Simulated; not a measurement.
## Data sheet: Hf (DFT)

Hf:
```xyz
2
Lattice="3.1980 0.0000 0.0000 -1.5990 2.7696 0.0000 0.0000 0.0000 5.0457" Properties=species:S:1:pos:R:3 pbc="T T T"
Hf     0.0000     1.8464     1.2614
Hf     1.5990     0.9232     3.7843
```

Space group P6_3/mmc (No. 194), hcp (Mg type); conventional cell a = b = 3.1980 Å, c = 5.0457 Å, α = β = 90.00°, γ = 120.00°.

Method: the unnamed program at the r²SCAN level (PAW). Geometry: relaxed at this level of theory. Other levels are named where they apply.

**Cell and energy**

```yaml
volume_per_atom: 22.35 Å³
density: 13.26 g/cm³
```

**Electronic structure**

```yaml
electronic_character: metallic (no gap)
Density of states at the Fermi level: 0.61 states/eV per atom (mean over ±0.08 eV)
Gap with spin–orbit coupling: none (metallic)
```

**Mechanics**

```yaml
Bulk modulus (Birch–Murnaghan fit): 111 GPa
Pressure derivative B′: 3.4
Elastic constants (relaxed ions, GPa): C11 = 188, C12 = 76.8, C13 = 65.4, C33 = 205, C44 = 58.9
mechanical_stability: stable (all eigenvalues of C positive)
hill_bulk_and_shear_moduli: 111 and 59.3 GPa
Young's modulus: 151 GPa
Poisson's ratio: 0.27
debye_temperature_from_the_elastic_constants: 249 K
```

**Phonons**

```yaml
highest_zone_centre_frequency: 100 cm^-1
zone_centre_stability: no imaginary mode at Γ
```

Measured values beside these (the calculation is for a static lattice, so differences also hold thermal and zero-point effects unless the basis says static lattice):

| quantity | measured | r²SCAN | basis and source |
|---|---|---|---|
| V (Å³/atom) | 22.30 | 22.35 | static lattice; 0 K; as given in K. Lejaeghere, V. Van Speybroeck, G. Van Oost et al., Critical reviews in solid state and materials sciences (2013), arXiv:1204.2733 |
| B₀ (GPa) | 110 | 111 | static lattice; 0 K; zero-point energy and finite temperature contributions removed; as given in Vázquez-Parga, Fernández-Martínez, Viñes, J. Chem. Theory Comput. (2023), doi:10.1021/acs.jctc.3c00612 |

The cell was relaxed with r²SCAN under the symmetry of its start. No spin polarisation was allowed. As this level gives no gap, shear constants depend on the k-mesh and smearing (Fermi–Dirac, 0.1 eV here). As this level gives no gap, phonon frequencies hold no LO–TO term and depend on the k-mesh and smearing (Fermi–Dirac, 0.1 eV here). Axis ratios of metals converge slowly with the k-mesh, so a and c are less sure than the volume. Spin–orbit coupling is left out wherever it is not named.

Potentials: the earlier of the program's two PAW sets. The files were generated under PBE; for other functionals the program regenerates the frozen cores, and for LDA and PBEsol the local potential too.
